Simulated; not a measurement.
**Bulk modulus of fcc Au: levels of theory against measurement**

Reference value: 182 GPa (measured, 0 K value with the zero-point phonon effect removed, our sources range from 175 to 182; as tabulated in Mejia-Rodriguez and Trickey (2018), arXiv:1807.09216).

| level (code) | value (GPa) | cell (Å³/atom) |
|---|---|---|
| LDA | 194 | 16.58 |
| PBE | 139 | 17.97 |
| r²SCAN | 154 | 17.54 |
| B3LYP (VWN-RPA form) | (withheld) | 18.90 |
| Hartree–Fock | 73.2 | 20.33 |

**Question.** What belongs in the gaps?

**Answer.** 
- B3LYP (VWN-RPA form), value (GPa): 111

Errors against the reference: LDA +6.6 %, PBE -24 %, r²SCAN -15.4 %, B3LYP (VWN-RPA form) -39 %, Hartree–Fock -60 %.

Once the reference is moved by up to 4.0 % (a margin picked here for doubts on the reference and the settings) and values within 1.7 % count as equal, the nearest can be LDA (+6.6 %) or r²SCAN (-15.4 %). Farthest off among them: Hartree–Fock (-60 %).

Density-functional levels without +SOC have no spin–orbit coupling. B3LYP (VWN-RPA form), Hartree–Fock: the cell is over a tenth larger than the published one, though the phase is the same (fcc): these levels underbind gold. Each level is taken at its own relaxed cell. Cutoffs and k meshes differ between the levels. The program's density-functional and Hartree–Fock values are scalar-relativistic unless marked +SOC, with PAW data made under PBE.

Differences are worked out from the printed values.
